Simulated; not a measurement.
### Question
W (bcc (W type), space group No. 229) is relaxed with plane-wave PAW r²SCAN+D4. What lattice parameters of the conventional cell result?

### Answer
a = 3.162 Å.

Measured, for comparison: a (Å) 3.160 [static lattice; 0 K; as given in Daniel Mejia-Rodriguez, S. B. Trickey, Physical review. B. (2018), arXiv:1807.09216] against 3.162. The calculation is for a static lattice.

Space group Im-3m (bcc (W type)). The cell was relaxed with r²SCAN+D4 under the symmetry of its start. No spin polarisation was allowed. The pairwise dispersion correction was not fitted to metals. Spin–orbit coupling is left out wherever it is not named.

Potentials: the later of the program's two PAW sets.
